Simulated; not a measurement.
With plane-wave PAW PBE, Ag in the fcc (Cu type) structure (Fm-3m) relaxes to a = 4.148 Å. Ag has 12 nearest neighbours from 2.93 Å (cuboctahedral).

Electronic character: metallic (no gap).

An equation-of-state fit gives a bulk modulus of 90.1 GPa. The relaxed-ion elastic constants in GPa are C11 = 112, C12 = 80.7, C44 = 42.8. The elastic constants imply a Debye temperature near 216 K.

Measured, for comparison: a (Å) 4.062 [static lattice; 0 K; as given in Daniel Mejia-Rodriguez, S. B. Trickey, Physical review. B. (2018), arXiv:1807.09216] against 4.148; B₀ (GPa) 110 [static lattice; 0 K; as given in H. Levämäki, M. P. J. Punkkinen, K. Kokko et al., Physical Review B (2014), arXiv:1402.3671] against 90.1; C11 (GPa) 131 [0 K or low temperature; 0 K; as given in Changle Li, Song Lu, Levente Vitos, Scripta Materialia (2021), arXiv:2102.01972] against 112. The calculation is for a static lattice.

Symmetry was held in the PBE relaxation. The run is not spin-polarised. As this level gives no gap, shear constants depend on the k-mesh and smearing (Fermi–Dirac, 0.1 eV here). Spin–orbit coupling is left out wherever it is not named.

Potentials: the later of the program's two PAW sets.
